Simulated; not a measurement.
C₂H₄F₂, singlet: a trajectory.

Input (in.yaml):

```yaml
crystal:
  periodic: [false, false, false]
  atoms:
    - {symbol: C, position_ang: [-0.290248, -1.186191, 0.124967]}
    - {symbol: F, position_ang: [-1.505875, -0.930054, 0.578941]}
    - {symbol: F, position_ang: [-0.361368, -1.395079, -1.179229]}
    - {symbol: H, position_ang: [0.587219, -0.559910, 0.530228]}
    - {symbol: C, position_ang: [0.377759, 0.808807, 0.031977]}
    - {symbol: H, position_ang: [1.323367, 0.913186, -0.496689]}
    - {symbol: H, position_ang: [0.350981, 1.309270, 0.998226]}
    - {symbol: H, position_ang: [-0.481936, 1.040070, -0.588422]}
basis:
  gaussian: {orbitals: def2-SVP}
hamiltonian: {xc: pbe0, dispersion: d4}
md: {n_steps: 60, timestep: 0.5, temperature: 500, ensemble: nvt_langevin, seed: 909, friction: 0.002, initial_velocities: maxwell_boltzmann}
```

Launched with

```bash
dft run in.yaml --threads 2 --pin off --events-out ev --progress --plain --max-ram 4352MiB
```

What the program printed:

```
Functional definition: PBE0
  name "PBE0"
  cite "Adamo & Barone, J. Chem. Phys. 110, 6158 (1999) doi:10.1063/1.478522"
  cite "Perdew, Burke & Ernzerhof, Phys. Rev. Lett. 77, 3865 (1996) doi:10.1103/PhysRevLett.77.3865"
  parent pbe
  parameter a = 0.25
  parameter kappa = 0.804
  parameter beta = 0.06672455060314922
  exchange = (1 - a)*pbe_x(kappa = kappa, mu = beta*pi^2/3) + a*exact_x
  correlation = pbe_c(beta = beta)
829 factors; integrals over basis functions are off by at most 3.0e-4 eV
mean field evaluation 1: about -7549.9975 eV, gradient 4.7e1 eV
mean field evaluation 2: about -7540.8953 eV, gradient 7.0e1 eV
mean field evaluation 4: about -7555.3865 eV, gradient 4.1e0 eV
mean field evaluation 8: about -7555.4528 eV, gradient 1.2e-1 eV
mean field -7555.45280917 eV, -277.6577694670 hartree, gradient 4.7e-5 eV, S^2 0.000000; 0 other end points of the search recorded, 0 dependent functions left out
the calculation of the forces begins
reference -7555.45282643 eV, -277.6577701015 hartree; 17, 17 occupied and 59, 59 virtual orbitals, 829 factors
md step     0: t =     0.00 fs  T =   437.5 K  F+E_penalty+E_count = -7555.53029029 eV  E_kin = 0.452410 eV  (25 SCF iters)
md step     1: t =     0.50 fs  T =   426.7 K  F+E_penalty+E_count = -7555.51099423 eV  E_kin = 0.441205 eV  (30 SCF iters)
md step     2: t =     1.00 fs  T =   389.5 K  F+E_penalty+E_count = -7555.47024293 eV  E_kin = 0.402757 eV  (31 SCF iters)
md step     3: t =     1.50 fs  T =   336.2 K  F+E_penalty+E_count = -7555.42016510 eV  E_kin = 0.347696 eV  (32 SCF iters)
md step     4: t =     2.00 fs  T =   311.9 K  F+E_penalty+E_count = -7555.37745537 eV  E_kin = 0.322483 eV  (32 SCF iters)
md step     5: t =     2.50 fs  T =   294.9 K  F+E_penalty+E_count = -7555.35500017 eV  E_kin = 0.304999 eV  (32 SCF iters)
md step     6: t =     3.00 fs  T =   293.5 K  F+E_penalty+E_count = -7555.35423502 eV  E_kin = 0.303501 eV  (32 SCF iters)
md step     7: t =     3.50 fs  T =   287.6 K  F+E_penalty+E_count = -7555.36492767 eV  E_kin = 0.297408 eV  (32 SCF iters)
md step     8: t =     4.00 fs  T =   306.2 K  F+E_penalty+E_count = -7555.37264429 eV  E_kin = 0.316646 eV  (32 SCF iters)
md step     9: t =     4.50 fs  T =   306.9 K  F+E_penalty+E_count = -7555.36721353 eV  E_kin = 0.317376 eV  (32 SCF iters)
md step    10: t =     5.00 fs  T =   295.2 K  F+E_penalty+E_count = -7555.34556956 eV  E_kin = 0.305303 eV  (32 SCF iters)
md step    11: t =     5.50 fs  T =   264.0 K  F+E_penalty+E_count = -7555.31109988 eV  E_kin = 0.272974 eV  (31 SCF iters)
md step    12: t =     6.00 fs  T =   227.0 K  F+E_penalty+E_count = -7555.27192586 eV  E_kin = 0.234730 eV  (32 SCF iters)
md step    13: t =     6.50 fs  T =   202.6 K  F+E_penalty+E_count = -7555.23841043 eV  E_kin = 0.209473 eV  (31 SCF iters)
md step    14: t =     7.00 fs  T =   188.4 K  F+E_penalty+E_count = -7555.21995172 eV  E_kin = 0.194811 eV  (32 SCF iters)
md step    15: t =     7.50 fs  T =   192.3 K  F+E_penalty+E_count = -7555.22079314 eV  E_kin = 0.198828 eV  (26 SCF iters)
md step    16: t =     8.00 fs  T =   201.4 K  F+E_penalty+E_count = -7555.24238934 eV  E_kin = 0.208268 eV  (31 SCF iters)
md step    17: t =     8.50 fs  T =   244.6 K  F+E_penalty+E_count = -7555.28248433 eV  E_kin = 0.252946 eV  (32 SCF iters)
md step    18: t =     9.00 fs  T =   294.5 K  F+E_penalty+E_count = -7555.33386078 eV  E_kin = 0.304512 eV  (32 SCF iters)
md step    19: t =     9.50 fs  T =   353.6 K  F+E_penalty+E_count = -7555.38976309 eV  E_kin = 0.365652 eV  (32 SCF iters)
md step    20: t =    10.00 fs  T =   400.4 K  F+E_penalty+E_count = -7555.43939957 eV  E_kin = 0.414053 eV  (32 SCF iters)
md step    21: t =    10.50 fs  T =   438.2 K  F+E_penalty+E_count = -7555.47168832 eV  E_kin = 0.453135 eV  (30 SCF iters)
md step    22: t =    11.00 fs  T =   443.3 K  F+E_penalty+E_count = -7555.48050434 eV  E_kin = 0.458435 eV  (30 SCF iters)
md step    23: t =    11.50 fs  T =   425.9 K  F+E_penalty+E_count = -7555.46707783 eV  E_kin = 0.440405 eV  (30 SCF iters)
md step    24: t =    12.00 fs  T =   408.9 K  F+E_penalty+E_count = -7555.44188570 eV  E_kin = 0.422801 eV  (30 SCF iters)
md step    25: t =    12.50 fs  T =   398.7 K  F+E_penalty+E_count = -7555.42362944 eV  E_kin = 0.412260 eV  (29 SCF iters)
md step    26: t =    13.00 fs  T =   398.8 K  F+E_penalty+E_count = -7555.42880758 eV  E_kin = 0.412359 eV  (30 SCF iters)
md step    27: t =    13.50 fs  T =   408.3 K  F+E_penalty+E_count = -7555.45988276 eV  E_kin = 0.422183 eV  (30 SCF iters)
md step    28: t =    14.00 fs  T =   456.1 K  F+E_penalty+E_count = -7555.50679656 eV  E_kin = 0.471632 eV  (30 SCF iters)
md step    29: t =    14.50 fs  T =   515.8 K  F+E_penalty+E_count = -7555.55390411 eV  E_kin = 0.533409 eV  (30 SCF iters)
md step    30: t =    15.00 fs  T =   538.7 K  F+E_penalty+E_count = -7555.58503088 eV  E_kin = 0.557064 eV  (29 SCF iters, 3 dispersion substeps)
md step    31: t =    15.50 fs  T =   544.6 K  F+E_penalty+E_count = -7555.59141552 eV  E_kin = 0.563139 eV  (29 SCF iters, 3 dispersion substeps)
md step    32: t =    16.00 fs  T =   533.9 K  F+E_penalty+E_count = -7555.57432428 eV  E_kin = 0.552052 eV  (29 SCF iters, 3 dispersion substeps)
md step    33: t =    16.50 fs  T =   503.6 K  F+E_penalty+E_count = -7555.54058913 eV  E_kin = 0.520774 eV  (26 SCF iters, 3 dispersion substeps)
md step    34: t =    17.00 fs  T =   475.3 K  F+E_penalty+E_count = -7555.50108206 eV  E_kin = 0.491506 eV  (29 SCF iters, 3 dispersion substeps)
md step    35: t =    17.50 fs  T =   448.4 K  F+E_penalty+E_count = -7555.46692962 eV  E_kin = 0.463671 eV  (29 SCF iters, 3 dispersion substeps)
md step    36: t =    18.00 fs  T =   437.2 K  F+E_penalty+E_count = -7555.44902157 eV  E_kin = 0.452101 eV  (29 SCF iters, 3 dispersion substeps)
md step    37: t =    18.50 fs  T =   444.8 K  F+E_penalty+E_count = -7555.45538009 eV  E_kin = 0.459993 eV  (29 SCF iters, 3 dispersion substeps)
md step    38: t =    19.00 fs  T =   473.9 K  F+E_penalty+E_count = -7555.48952211 eV  E_kin = 0.490014 eV  (29 SCF iters, 3 dispersion substeps)
md step    39: t =    19.50 fs  T =   520.3 K  F+E_penalty+E_count = -7555.54721049 eV  E_kin = 0.538057 eV  (29 SCF iters, 3 dispersion substeps)
md step    40: t =    20.00 fs  T =   580.6 K  F+E_penalty+E_count = -7555.61802296 eV  E_kin = 0.600436 eV  (29 SCF iters, 3 dispersion substeps)
md step    41: t =    20.50 fs  T =   642.0 K  F+E_penalty+E_count = -7555.68660431 eV  E_kin = 0.663899 eV  (29 SCF iters, 3 dispersion substeps)
md step    42: t =    21.00 fs  T =   681.6 K  F+E_penalty+E_count = -7555.73515872 eV  E_kin = 0.704858 eV  (30 SCF iters, 3 dispersion substeps)
md step    43: t =    21.50 fs  T =   700.8 K  F+E_penalty+E_count = -7555.75492074 eV  E_kin = 0.724705 eV  (30 SCF iters, 3 dispersion substeps)
md step    44: t =    22.00 fs  T =   673.0 K  F+E_penalty+E_count = -7555.75105217 eV  E_kin = 0.695932 eV  (29 SCF iters, 3 dispersion substeps)
md step    45: t =    22.50 fs  T =   667.2 K  F+E_penalty+E_count = -7555.73982297 eV  E_kin = 0.689960 eV  (29 SCF iters, 3 dispersion substeps)
md step    46: t =    23.00 fs  T =   669.5 K  F+E_penalty+E_count = -7555.73965007 eV  E_kin = 0.692329 eV  (30 SCF iters, 3 dispersion substeps)
md step    47: t =    23.50 fs  T =   689.4 K  F+E_penalty+E_count = -7555.76283442 eV  E_kin = 0.712922 eV  (31 SCF iters, 3 dispersion substeps)
md step    48: t =    24.00 fs  T =   731.3 K  F+E_penalty+E_count = -7555.80755753 eV  E_kin = 0.756269 eV  (31 SCF iters, 3 dispersion substeps)
md step    49: t =    24.50 fs  T =   775.3 K  F+E_penalty+E_count = -7555.85898670 eV  E_kin = 0.801689 eV  (31 SCF iters, 3 dispersion substeps)
md step    50: t =    25.00 fs  T =   821.1 K  F+E_penalty+E_count = -7555.90277887 eV  E_kin = 0.849105 eV  (31 SCF iters, 3 dispersion substeps)
md step    51: t =    25.50 fs  T =   830.4 K  F+E_penalty+E_count = -7555.93236470 eV  E_kin = 0.858720 eV  (28 SCF iters, 3 dispersion substeps)
md step    52: t =    26.00 fs  T =   864.2 K  F+E_penalty+E_count = -7555.94941731 eV  E_kin = 0.893678 eV  (30 SCF iters, 3 dispersion substeps)
md step    53: t =    26.50 fs  T =   861.8 K  F+E_penalty+E_count = -7555.95867069 eV  E_kin = 0.891152 eV  (31 SCF iters, 3 dispersion substeps)
md step    54: t =    27.00 fs  T =   860.8 K  F+E_penalty+E_count = -7555.96627336 eV  E_kin = 0.890123 eV  (30 SCF iters, 3 dispersion substeps)
md step    55: t =    27.50 fs  T =   862.5 K  F+E_penalty+E_count = -7555.98148452 eV  E_kin = 0.891894 eV  (29 SCF iters, 3 dispersion substeps)
md step    56: t =    28.00 fs  T =   918.0 K  F+E_penalty+E_count = -7556.01140667 eV  E_kin = 0.949260 eV  (29 SCF iters, 3 dispersion substeps)
md step    57: t =    28.50 fs  T =   951.4 K  F+E_penalty+E_count = -7556.05487910 eV  E_kin = 0.983845 eV  (29 SCF iters, 3 dispersion substeps)
md step    58: t =    29.00 fs  T =  1006.7 K  F+E_penalty+E_count = -7556.10662074 eV  E_kin = 1.041025 eV  (29 SCF iters, 3 dispersion substeps)
md step    59: t =    29.50 fs  T =  1049.7 K  F+E_penalty+E_count = -7556.15997553 eV  E_kin = 1.085488 eV  (29 SCF iters, 3 dispersion substeps)
md step    60: t =    30.00 fs  T =  1105.6 K  F+E_penalty+E_count = -7556.21078024 eV  E_kin = 1.143251 eV  (27 SCF iters, 3 dispersion substeps)
Total energy: -7556.21079841 eV, -277.6856250579 hartree
Atom 0 at    -0.334868    -1.499474     0.078922 Å, force    -1.598740     0.426294    -0.524882 eV/Å
Atom 1 at    -1.408841    -0.972811     0.663578 Å, force     0.964462    -0.870560    -0.630980 eV/Å
Atom 2 at    -0.500260    -1.209144    -1.205756 Å, force    -0.071954    -1.067420     0.940212 eV/Å
Atom 3 at     0.688343     0.027018     0.460775 Å, force     0.400020    -1.234876     1.262235 eV/Å
Atom 4 at     0.483451     0.912095    -0.074172 Å, force    -0.399789     2.805862    -1.700142 eV/Å
Atom 5 at     1.362020     1.082122    -0.707060 Å, force     0.159908    -0.039208    -0.204946 eV/Å
Atom 6 at     0.421026     1.822908     0.577332 Å, force    -0.339255    -0.820265    -0.249974 eV/Å
Atom 7 at    -0.392620     0.750519    -0.772508 Å, force     0.885347     0.800173     1.108477 eV/Å
Dipole moment:    -0.012546     0.145348    -0.058043 e Å

[the SCF lines of later steps are left out]
```

The lines “mean field evaluation” count trial sets of orbitals through the whole run, from several starts and some on an approximate energy, so they need not fall steadily or lie above the final value.

Hardware: 2 CPU threads, shared host. Wall time about 100 s.
